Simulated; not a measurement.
# NH3O (singlet): one geometry, many settings

Aim: run NH3O (singlet) at one geometry under a spread of methods and options, and see what each costs and gives.

The runs use an electronic-structure code, Gaussian basis; the settings change from run to run.

11 further runs of the same task are left out: 2 for a mislabelled method, 4 that didn't finish, 5 set aside as unsound or not needed.

## Step 1: The geometry

The geometry is a PBE0/def2-TZVP stationary point (not a proven minimum).

5 atoms, charge 0, spin multiplicity 1.

Atoms are counted from 1 here; the program's logs count them from 0.

Bond lengths: N1–O2 1.423 Å, N1–H3 1.016 Å, N1–H4 1.016 Å, O2–H5 0.960 Å. Angles: O2–N1–H3 104.5°, O2–N1–H4 104.5°, H3–N1–H4 106.0°, N1–O2–H5 102.8°.

## Step 2: NEVPT2(2,3)/6-31G

in.yaml

```yaml
crystal:
  periodic: [false, false, false]
  atoms:
    - {symbol: N, position_ang: [-0.154000, -0.000001, 0.706846]}
    - {symbol: O, position_ang: [0.138522, 0.000001, -0.685265]}
    - {symbol: H, position_ang: [0.337726, -0.811409, 1.070520]}
    - {symbol: H, position_ang: [0.337719, 0.811412, 1.070520]}
    - {symbol: H, position_ang: [-0.734207, -0.000003, -1.086164]}
basis:
  gaussian: {orbitals: 6-31G, fitting: {mean_field: def2-universal-jkfit}}
correlation: {method: sc_nevpt2, electrons: all, active_space: {window: {electrons: 2, orbitals: 3}}}
output: {forces: true}
```

On the command line:

```
$ dft run in.yaml --threads 1 --pin off --events-out ev --progress --plain --max-ram 2176MiB
```

Output:

```text
Functional definition: HF
  name "HF"
  cite "Fock, Z. Phys. 61, 126 (1930) doi:10.1007/BF01340294"
  parent pbe
  exchange = exact_x
  correlation = 0
208 factors; integrals over basis functions are off by at most 2.4e-2 eV
mean field evaluation 1: about -3561.5684 eV, gradient 2.2e1 eV
mean field evaluation 2: about -3562.4295 eV, gradient 9.6e0 eV
mean field evaluation 4: about -3562.6011 eV, gradient 6.2e-1 eV
mean field evaluation 8: about -3562.6028 eV, gradient 1.5e-6 eV
mean field -3562.60276764 eV, -130.9232368918 hartree, gradient 1.5e-6 eV, S^2 0.000000; 0 other end points of the search recorded, 0 dependent functions left out
reference -3562.60276764 eV, -130.9232368918 hartree; 9, 9 occupied and 15, 15 virtual orbitals, 208 factors
state -3563.48018294 eV, -130.9554813093 hartree
state -3563.48018294 eV, -130.9554813093 hartree; corrected -3569.12357955 eV, -131.1628723097 hartree
the calculation of the forces begins
Total energy: -3569.12357955 eV, -131.1628723097 hartree
Atom 0 at    -0.154000    -0.000001     0.706846 Å, force     0.151505     0.000000     2.281182 eV/Å
Atom 1 at     0.138522     0.000001    -0.685265 Å, force     0.734082     0.000004    -2.014898 eV/Å
Atom 2 at     0.337726    -0.811409     1.070520 Å, force    -0.128913    -0.403562     0.207472 eV/Å
Atom 3 at     0.337719     0.811412     1.070520 Å, force    -0.128916     0.403561     0.207472 eV/Å
Atom 4 at    -0.734207    -0.000003    -1.086164 Å, force    -0.627758    -0.000003    -0.681227 eV/Å
Dipole moment:     0.001159    -0.000000     0.147966 e Å
```

Run time: 0.27 s. Hardware: 1 thread of Arm Neoverse V1, shared host.

From the report: 9 determinants; active occupations 1.96, 0.04, 0.00.

## Step 3: MP2 on RHF/STO-3G

in.yaml: that of step 2 with these lines changed.

```diff
@@ -9,4 +9,5 @@
 basis:
-  gaussian: {orbitals: 6-31G, fitting: {mean_field: def2-universal-jkfit}}
-correlation: {method: sc_nevpt2, electrons: all, active_space: {window: {electrons: 2, orbitals: 3}}}
+  gaussian: {orbitals: STO-3G, point_charges: [{charge: 0.50, position_ang: [5.301, 0.893, -0.330]}]}
+magnetization: {spin_polarized: false}
+correlation: {method: mp2, electrons: valence}
 output: {forces: true}
```

Same command.

Output:

```text
Functional definition: HF
  name "HF"
  cite "Fock, Z. Phys. 61, 126 (1930) doi:10.1007/BF01340294"
  parent pbe
  exchange = exact_x
  correlation = 0
181 factors; integrals over basis functions are off by at most 1.9e-5 eV
mean field evaluation 1: about -3516.5417 eV, gradient 1.3e1 eV
mean field evaluation 2: about -3516.6725 eV, gradient 1.3e1 eV
mean field evaluation 4: about -3517.3436 eV, gradient 8.4e-1 eV
mean field evaluation 8: about -3517.3475 eV, gradient 1.4e-5 eV
mean field -3517.34751097 eV, -129.2601368845 hartree, gradient 1.0e-6 eV, S^2 0.000000; 0 other end points of the search recorded, 0 dependent functions left out
2 core orbitals not correlated: weight in the atoms' cores, before any rotation towards them, 1.000 or more for the frozen orbitals, at most 0.000 for the correlated occupied ones
reference -3517.34751097 eV, -129.2601368845 hartree; 7, 7 occupied and 4, 4 virtual orbitals, 181 factors
second order -2.20820180 eV of doubles, -0.00000000 eV of singles
the calculation of the forces begins
Total energy: -3519.55571277 eV, -129.3412868039 hartree
Atom 0 at    -0.154000    -0.000001     0.706846 Å, force    -3.508390    -0.007038    -0.320286 eV/Å
Atom 1 at     0.138522     0.000001    -0.685265 Å, force     4.064897     0.016647    -0.563026 eV/Å
Atom 2 at     0.337726    -0.811409     1.070520 Å, force     1.395088    -1.728933     0.991151 eV/Å
Atom 3 at     0.337719     0.811412     1.070520 Å, force     1.400582     1.727314     0.993842 eV/Å
Atom 4 at    -0.734207    -0.000003    -1.086164 Å, force    -3.347488    -0.006597    -1.087482 eV/Å
Dipole moment:     0.041918    -0.002313     0.051782 e Å
```

It took 0.12 s on 1 thread of Arm Neoverse V1, shared host.

## Step 4: CCSD(T) on RHF/cc-pVDZ

in.yaml: that of step 3 with these lines changed.

```diff
@@ -9,5 +9,5 @@
 basis:
-  gaussian: {orbitals: STO-3G, point_charges: [{charge: 0.50, position_ang: [5.301, 0.893, -0.330]}]}
+  gaussian: {orbitals: cc-pVDZ}
 magnetization: {spin_polarized: false}
-correlation: {method: mp2, electrons: valence}
-output: {forces: true}
+correlation: {method: ccsd_t, electrons: outside_noble_gas}
+accuracy: high
```

Same command.

Output:

```text
Functional definition: HF
  name "HF"
  cite "Fock, Z. Phys. 61, 126 (1930) doi:10.1007/BF01340294"
  parent pbe
  exchange = exact_x
  correlation = 0
952 factors; integrals over basis functions are off by at most 3.5e-9 eV
mean field evaluation 1: about -3563.4964 eV, gradient 2.3e1 eV
mean field evaluation 2: about -3563.4980 eV, gradient 2.3e1 eV
mean field evaluation 4: about -3564.6059 eV, gradient 2.4e0 eV
mean field evaluation 8: about -3564.6211 eV, gradient 3.7e-4 eV
mean field evaluation 16: about -3564.6041 eV, gradient 2.4e0 eV
mean field -3564.62106948 eV, -130.9974081164 hartree, gradient 2.4e-8 eV, S^2 0.000000; 0 other end points of the search recorded, 0 dependent functions left out
2 core orbitals not correlated: weight in the atoms' cores, before any rotation towards them, 1.000 or more for the frozen orbitals, at most 0.000 for the correlated occupied ones
reference -3564.62106948 eV, -130.9974081164 hartree; 7, 7 occupied and 34, 34 virtual orbitals, 952 factors
second order -9.94652799 eV of doubles, -0.00000000 eV of singles
cycle   1  -10.20096036 eV  change   -2.5e-1 eV  update   5.4e-2
cycle   2  -10.44277210 eV  change   -2.4e-1 eV  update   1.7e-2
cycle   3  -10.48255539 eV  change   -4.0e-2 eV  update   6.3e-3
cycle   4  -10.48199253 eV  change    5.6e-4 eV  update   1.5e-3
cycle   5  -10.48289590 eV  change   -9.0e-4 eV  update   5.9e-4
cycle   6  -10.48280634 eV  change    9.0e-5 eV  update   2.1e-4
cycle   7  -10.48269558 eV  change    1.1e-4 eV  update   6.7e-5
cycle   8  -10.48268936 eV  change    6.2e-6 eV  update   2.3e-5
cycle   9  -10.48268528 eV  change    4.1e-6 eV  update   7.6e-6
cycle  10  -10.48268469 eV  change    6.0e-7 eV  update   2.6e-6
cycle  11  -10.48268705 eV  change   -2.4e-6 eV  update   8.4e-7
cycle  12  -10.48268675 eV  change    3.0e-7 eV  update   2.8e-7
cycle  13  -10.48268684 eV  change   -9.4e-8 eV  update   8.6e-8
cycle  14  -10.48268684 eV  change   8.6e-10 eV  update   3.8e-8
cycle  15  -10.48268683 eV  change    1.3e-8 eV  update   2.4e-8
cycle  16  -10.48268681 eV  change    1.9e-8 eV  update   1.8e-8
cycle  17  -10.48268696 eV  change   -1.5e-7 eV  update   8.5e-8
cycle  18  -10.48268697 eV  change   -9.0e-9 eV  update   2.4e-8
cycle  19  -10.48268697 eV  change   -2.2e-9 eV  update   7.5e-9
cycle  20  -10.48268697 eV  change    1.3e-9 eV  update   2.8e-9
cycle  21  -10.48268697 eV  change   5.9e-10 eV  update   1.0e-9
perturbative correction -0.23126329 eV, -0.0084987693 hartree
Total energy: -3575.33501974 eV, -131.3911385265 hartree
```

Run time: 0.96 s. Hardware: 1 thread of Arm Neoverse V1, shared host.

From the report: correlation -10.7140 eV; T1 0.008; largest double amplitude 0.05.

## Step 5: BCCD/cc-pVDZ

in.yaml: that of step 4 with these lines changed.

```diff
@@ -10,4 +10,4 @@
   gaussian: {orbitals: cc-pVDZ}
-magnetization: {spin_polarized: false}
-correlation: {method: ccsd_t, electrons: outside_noble_gas}
-accuracy: high
+magnetization: {spin_polarized: true, initial_magnetization: 0}
+hamiltonian: {xc: {name: PBE}}
+correlation: {method: bccd, electrons: outside_noble_gas}
```

The command is unchanged.

Output:

```text
Functional definition: PBE
  name "PBE"
  cite "Perdew, Burke & Ernzerhof, Phys. Rev. Lett. 77, 3865 (1996) doi:10.1103/PhysRevLett.77.3865"
  parent pbe
  parameter kappa = 0.804
  parameter beta = 0.06672455060314922
  exchange = pbe_x(kappa = kappa, mu = beta*pi^2/3)
  correlation = pbe_c(beta = beta)
395 factors; integrals over basis functions are off by at most 1.4e-3 eV
mean field evaluation 1: about -3575.9752 eV, gradient 3.3e1 eV
mean field evaluation 2: about -3575.9699 eV, gradient 3.3e1 eV
mean field evaluation 4: about -3580.1767 eV, gradient 3.0e0 eV
mean field evaluation 8: about -3580.2109 eV, gradient 5.0e-2 eV
mean field evaluation 16: about -3580.2109 eV, gradient 1.7e-6 eV
mean field -3580.21086319 eV, -131.5703224680 hartree, gradient 1.7e-6 eV, S^2 0.000000; 0 other end points of the search recorded, 0 dependent functions left out
2 core orbitals not correlated: weight in the atoms' cores, before any rotation towards them, 1.000 or more for the frozen orbitals, at most 0.000 for the correlated occupied ones
reference -3564.26341246 eV, -130.9842644635 hartree; 7, 7 occupied and 34, 34 virtual orbitals, 395 factors
second order -10.24750486 eV of doubles, -0.27513006 eV of singles
cycle   1  -10.52048602 eV  change   -5.5e-3 eV  update   5.7e-2
cycle   2  -10.72720423 eV  change   -2.1e-1 eV  update   1.8e-2
cycle   3  -10.79029733 eV  change   -6.3e-2 eV  update   7.3e-3
cycle   4  -10.79385367 eV  change   -3.6e-3 eV  update   2.1e-3
cycle   5  -10.79367165 eV  change    1.8e-4 eV  update   6.2e-4
cycle   6  -10.79362568 eV  change    4.6e-5 eV  update   1.9e-4
cycle   7  -10.79360345 eV  change    2.2e-5 eV  update   7.5e-5
cycle   8  -10.79361206 eV  change   -8.6e-6 eV  update   2.3e-5
cycle   9  -10.79360664 eV  change    5.4e-6 eV  update   7.5e-6
Total energy: -3575.05701910 eV, -131.3809221914 hartree
```

It took 1.6 s on 1 thread of Arm Neoverse V1, shared host.

From the report: ⟨S²⟩ of the determinant 0.000 (pure singlet: 0.00); correlation -10.7936 eV; largest double amplitude 0.05.

## Step 6: MP2 on RHF/6-31G*

in.yaml: that of step 5 with these lines changed.

```diff
@@ -9,5 +9,4 @@
 basis:
-  gaussian: {orbitals: cc-pVDZ}
-magnetization: {spin_polarized: true, initial_magnetization: 0}
-hamiltonian: {xc: {name: PBE}}
-correlation: {method: bccd, electrons: outside_noble_gas}
+  gaussian: {orbitals: "6-31G*"}
+magnetization: {spin_polarized: false}
+correlation: {method: mp2, electrons: valence}
```

Launched as before.

Output:

```text
Functional definition: HF
  name "HF"
  cite "Fock, Z. Phys. 61, 126 (1930) doi:10.1007/BF01340294"
  parent pbe
  exchange = exact_x
  correlation = 0
362 factors; integrals over basis functions are off by at most 6.0e-4 eV
mean field evaluation 1: about -3562.9595 eV, gradient 2.4e1 eV
mean field evaluation 2: about -3562.9602 eV, gradient 2.4e1 eV
mean field evaluation 4: about -3564.0794 eV, gradient 2.4e0 eV
mean field evaluation 8: about -3564.0941 eV, gradient 3.5e-4 eV
mean field -3564.09413091 eV, -130.9780434810 hartree, gradient 2.0e-6 eV, S^2 0.000000; 0 other end points of the search recorded, 0 dependent functions left out
2 core orbitals not correlated: weight in the atoms' cores, before any rotation towards them, 1.000 or more for the frozen orbitals, at most 0.000 for the correlated occupied ones
reference -3564.09413091 eV, -130.9780434810 hartree; 7, 7 occupied and 27, 27 virtual orbitals, 362 factors
second order -9.41015137 eV of doubles, -0.00000000 eV of singles
Total energy: -3573.50428228 eV, -131.3238601655 hartree
```

It took 0.15 s on 1 thread of Arm Neoverse V1, shared host.

## Step 7: CCSDT(Q)/B on UHF/STO-3G

in.yaml: that of step 6 with these lines changed.

```diff
@@ -9,4 +9,5 @@
 basis:
-  gaussian: {orbitals: "6-31G*"}
-magnetization: {spin_polarized: false}
-correlation: {method: mp2, electrons: valence}
+  gaussian: {orbitals: STO-3G}
+magnetization: {spin_polarized: true, initial_magnetization: 0}
+correlation: {method: ccsdt_q_b, electrons: valence, diis_vectors: 4}
+output: {forces: true}
```

Same command.

Output:

```text
Functional definition: HF
  name "HF"
  cite "Fock, Z. Phys. 61, 126 (1930) doi:10.1007/BF01340294"
  parent pbe
  exchange = exact_x
  correlation = 0
207 factors; integrals over basis functions are off by at most 3.6e-8 eV
mean field evaluation 1: about -3516.5449 eV, gradient 9.3e0 eV
mean field evaluation 2: about -3516.6759 eV, gradient 9.4e0 eV
mean field evaluation 4: about -3517.3378 eV, gradient 5.9e-1 eV
mean field evaluation 8: about -3517.3417 eV, gradient 2.1e-6 eV
mean field evaluation 16: about -3517.2025 eV, gradient 3.2e-2 eV
mean field -3517.34168496 eV, -129.2599227824 hartree, gradient 5.8e-7 eV, S^2 0.000000; 0 other end points of the search recorded, 0 dependent functions left out
2 core orbitals not correlated: weight in the atoms' cores, before any rotation towards them, 1.000 or more for the frozen orbitals, at most 0.000 for the correlated occupied ones
reference -3517.34168496 eV, -129.2599227824 hartree; 7, 7 occupied and 4, 4 virtual orbitals, 207 factors
second order -2.21074984 eV of doubles, -0.00000000 eV of singles
cycle   1  -2.73627949 eV  change   -5.3e-1 eV  update   5.2e-2
cycle   2  -2.99952164 eV  change   -2.6e-1 eV  update   2.1e-2
cycle   3  -3.01694950 eV  change   -1.7e-2 eV  update   4.7e-3
cycle   4  -3.01903809 eV  change   -2.1e-3 eV  update   1.9e-3
cycle   5  -3.01890944 eV  change    1.3e-4 eV  update   6.2e-4
cycle   6  -3.01874203 eV  change    1.7e-4 eV  update   2.1e-4
cycle   7  -3.01868026 eV  change    6.2e-5 eV  update   7.8e-5
cycle   8  -3.01871060 eV  change   -3.0e-5 eV  update   2.9e-5
cycle   9  -3.01873807 eV  change   -2.7e-5 eV  update   1.3e-5
cycle  10  -3.01875512 eV  change   -1.7e-5 eV  update   5.1e-6
cycle  11  -3.01876291 eV  change   -7.8e-6 eV  update   2.1e-6
cycle  12  -3.01876501 eV  change   -2.1e-6 eV  update   9.4e-7
cycle  13  -3.01876561 eV  change   -5.9e-7 eV  update   4.4e-7
perturbative correction -0.00245481 eV, -0.0000902126 hartree
the calculation of the forces begins
Total energy: -3520.36290537 eV, -129.3709505848 hartree
Atom 0 at    -0.154000    -0.000001     0.706846 Å, force    -4.215937    -0.000019     0.052048 eV/Å
Atom 1 at     0.138522     0.000001    -0.685265 Å, force     4.789145     0.000021    -0.967930 eV/Å
Atom 2 at     0.337726    -0.811409     1.070520 Å, force     1.683841    -2.047267     1.137330 eV/Å
Atom 3 at     0.337719     0.811412     1.070520 Å, force     1.683823     2.047281     1.137331 eV/Å
Atom 4 at    -0.734207    -0.000003    -1.086164 Å, force    -3.940872    -0.000017    -1.358778 eV/Å
Dipole moment:     0.055048     0.000000     0.052315 e Å
```

Wall time 7.5 s (1 thread of Arm Neoverse V1, shared host).

From the report: ⟨S²⟩ of the determinant 0.000 (pure singlet: 0.00); correlation -3.0212 eV; T1 0.006; largest double amplitude 0.08.

## Step 8: The runs in one table

Where basis and cores are those of an earlier RCCSDT(Q)/cc-pVDZ run (-3575.3720 eV), and the state is the same kind, the miss against it is given.

| level | correlated | functions | energy (eV) | from RCCSDT(Q) (meV) | time |
| --- | --- | --- | --- | --- | --- |
| NEVPT2(2,3)/6-31G | all | 24 | -3569.1236 |  | 0.27 s |
| MP2 on RHF/STO-3G (beside a point charge) | valence | 13 | -3519.5557 |  | 0.12 s |
| CCSD(T) on RHF/cc-pVDZ | outside noble gas | 43 | -3575.3350 | 37.0 | 0.96 s |
| BCCD/cc-pVDZ (on PBE orbitals) | outside noble gas | 43 | -3575.0570 | 315.0 | 1.6 s |
| MP2 on RHF/6-31G* | valence | 36 | -3573.5043 |  | 0.15 s |
| CCSDT(Q)/B on UHF/STO-3G | valence | 13 | -3520.3629 |  | 7.5 s |

## Step 9: Outcome

| quantity | value |
| --- | --- |
| runs | 6 |
| quickest | MP2 on RHF/STO-3G (beside a point charge), 0.12 s |
| slowest | CCSDT(Q)/B on UHF/STO-3G, 7.5 s |

**Reading.** Total energies in different bases, with other cores or another treatment of relativity can't be set against each other. CCSDT(Q)/B on UHF/STO-3G took 63 times as long as MP2 on RHF/STO-3G (beside a point charge); the jobs differ in more than the method. Among the correlated runs with a miss given, it spans +37 to +315 meV. Cores frozen from Kohn-Sham orbitals shift the total energy.
